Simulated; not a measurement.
# CHAlO+ (doublet): the correlation ladder, def2-QZVPP

Aim: climb from Hartree-Fock through coupled cluster for CHAlO+ (doublet) at one geometry and basis, and see what each rung misses.

Method: def2-QZVPP, core rule «outside noble gas», up to 7 orbitals frozen; program: unnamed code, Gaussian basis.

The runs, in order: UHF; ROHF; CCSD(T) on UHF.

2 further runs of the same task are left out: 2 set aside as unsound or not needed.

**1. The system**

The geometry is a PBE0/def2-TZVP stationary point (not a proven minimum) of the parent state, kept for this charge and spin.

4 atoms, charge 1, spin multiplicity 2.

Atoms are counted from 1 here; the program's logs count them from 0.

Bond lengths: Al1–C2 1.926 Å, Al1–H4 1.582 Å, C2–O3 1.150 Å. Angles: C2–Al1–H4 114.0°, Al1–C2–O3 172.0°.

In the tables R marks a restricted open-shell determinant and U an unrestricted one; energies count from the table's Hartree-Fock row.

**2. UHF**

Contents of in.yaml:

```yaml
crystal:
  periodic: [false, false, false]
  atoms:
    - {symbol: Al, position_ang: [0.000000, -0.106146, 1.272497]}
    - {symbol: C, position_ang: [0.000000, 0.083663, -0.643702]}
    - {symbol: O, position_ang: [0.000000, 0.036255, -1.792225]}
    - {symbol: H, position_ang: [0.000000, 1.269000, 2.055591]}
basis:
  gaussian: {orbitals: "def2-QZVPP.json"}
total_charge: 1
magnetization: {spin_polarized: true, initial_magnetization: 1}
hamiltonian: {xc: hf}
output: {orbitals: {seedname: orbitals}}
```

On the command line:

```console
dft run in.yaml --threads 1 --pin off --events-out ev --progress --plain --max-ram 2393MiB
```

Output:

```text
Functional definition: HF
  name "HF"
  cite "Fock, Z. Phys. 61, 126 (1930) doi:10.1007/BF01340294"
  parent pbe
  exchange = exact_x
  correlation = 0
954 factors; their error is unknown
mean field evaluation 1: about -9650.2954 eV, gradient 4.3e1 eV
mean field evaluation 2: about -9651.2255 eV, gradient 4.6e1 eV
mean field evaluation 4: about -9659.2074 eV, gradient 3.0e0 eV
mean field evaluation 8: about -9659.5620 eV, gradient 1.8e-1 eV
mean field evaluation 16: about -9650.3511 eV, gradient 4.3e1 eV
mean field evaluation 32: about -9659.4924 eV, gradient 1.2e0 eV
mean field evaluation 64: about -9657.7076 eV, gradient 5.6e0 eV
mean field evaluation 96: about -9659.5336 eV, gradient 7.5e-1 eV
mean field evaluation 128: about -9658.1850 eV, gradient 9.9e-1 eV
mean field -9659.61610129 eV, -354.9843441995 hartree, gradient 2.9e-5 eV, S^2 0.758893; 4 other end points of the search recorded, 0 dependent functions left out
reference -9659.61610129 eV, -354.9843441995 hartree; 14, 13 occupied and 200, 201 virtual orbitals, 954 factors
Total energy: -9659.61610129 eV, -354.9843441995 hartree
```

Run time: 22 s. Hardware: 1 thread of Arm Neoverse V2, shared host; peak memory 0.49 GiB.

From the report: ⟨S²⟩ of the determinant 0.759 (pure doublet: 0.75).

**3. ROHF**

in.yaml: that of step 2 with these lines changed.

```diff
@@ -10,3 +10,3 @@
 total_charge: 1
-magnetization: {spin_polarized: true, initial_magnetization: 1}
+magnetization: {spin_polarized: false, initial_magnetization: 1}
 hamiltonian: {xc: hf}
```

Same command.

Output:

```text
Functional definition: HF
  name "HF"
  cite "Fock, Z. Phys. 61, 126 (1930) doi:10.1007/BF01340294"
  parent pbe
  exchange = exact_x
  correlation = 0
954 factors; their error is unknown
mean field evaluation 1: about -9650.3178 eV, gradient 5.9e1 eV
mean field evaluation 2: about -9649.5279 eV, gradient 7.0e1 eV
mean field evaluation 4: about -9659.4190 eV, gradient 3.5e0 eV
mean field evaluation 8: about -9659.5237 eV, gradient 1.4e-1 eV
mean field evaluation 16: about -9654.0169 eV, gradient 5.5e1 eV
mean field evaluation 32: about -9657.8335 eV, gradient 2.4e0 eV
mean field -9659.57651494 eV, -354.9828894278 hartree, gradient 4.2e-5 eV, S^2 0.750000; 2 other end points of the search recorded, 0 dependent functions left out
reference -9659.57651494 eV, -354.9828894278 hartree; 14, 13 occupied and 200, 201 virtual orbitals, 954 factors
Total energy: -9659.57651494 eV, -354.9828894278 hartree
```

Run time: 6.5 s. Hardware: 1 thread of Arm Neoverse V2, shared host; peak memory 0.38 GiB.

**4. CCSD(T) on UHF**

in.yaml: that of step 3 with these lines changed.

```diff
@@ -10,4 +10,3 @@
 total_charge: 1
-magnetization: {spin_polarized: false, initial_magnetization: 1}
-hamiltonian: {xc: hf}
-output: {orbitals: {seedname: orbitals}}
+magnetization: {spin_polarized: true, initial_magnetization: 1}
+correlation: {method: ccsd_t, electrons: outside_noble_gas}
```

On the command line:

```console
dft run in.yaml --threads 4 --pin off --events-out ev --progress --plain --max-ram 9574MiB
```

Output, cut to the lines that bear on the results:

```text
Functional definition: HF
  name "HF"
  cite "Fock, Z. Phys. 61, 126 (1930) doi:10.1007/BF01340294"
  parent pbe
[...]
1304 factors; integrals over basis functions are off by at most 8.4e-4 eV
[...]
mean field -9659.61634869 eV, -354.9843532913 hartree, gradient 5.8e-6 eV, S^2 0.758893; 5 other end points of the search recorded, 0 dependent functions left out
determinant -9659.61634869 eV, -354.9843532913 hartree, with singles and doubles -9671.93475454 eV, -355.4370463566 hartree
determinant -9658.06455031 eV, -354.9273257527 hartree, with singles and doubles -9670.60849330 eV, -355.3883071547 hartree
7 core orbitals not correlated: weight in the atoms' cores, before any rotation towards them, 1.000 or more for the frozen orbitals, at most 0.000 for the correlated occupied ones
reference -9659.61634869 eV, -354.9843532913 hartree; 7, 6 occupied and 200, 201 virtual orbitals, 1304 factors
second order -11.98614536 eV of doubles, -0.00000000 eV of singles
cycle   1  -12.03915406 eV  change    -1.3e0 eV  update   2.7e-2
[...]
cycle  11  -12.09544839 eV  change   -1.8e-6 eV  update   8.7e-6
perturbative correction -0.61103743 eV, -0.0224552112 hartree
Total energy: -9672.32283451 eV, -355.4513080323 hartree
```

It took 42 s on 4 threads of Arm Neoverse V2, shared host; peak memory 4.6 GiB.

From the report: ⟨S²⟩ of the determinant 0.759 (pure doublet: 0.75); correlation -12.7065 eV; T1 0.023; largest double amplitude 0.05.

**5. All levels against the top one**

No level here is safe as a reference; UCCSD(T) serves as a yardstick only. Rows without a time come out of other runs: HF, MP2 and CCSD of CCSD(T), CCSDT of CCSDT(Q).

| method | energy from the lowest RHF (kcal/mol) | from UCCSD(T) (kcal/mol) | time |
| --- | --- | --- | --- |
| RHF | 0.00 | +293.94 |  |
| UHF | -0.92 | +293.02 |  |
| UMP2 | -277.33 | +16.61 |  |
| UCCSD | -279.85 | +14.09 |  |
| UCCSD(T) | -293.94 | 0 | 42 s |

**6. Summary of results**

| quantity | value |
| --- | --- |
| UCCSD(T) below the RHF energy | -12.7463 eV |
| UMP2 from UCCSD(T) | +16.61 kcal/mol |
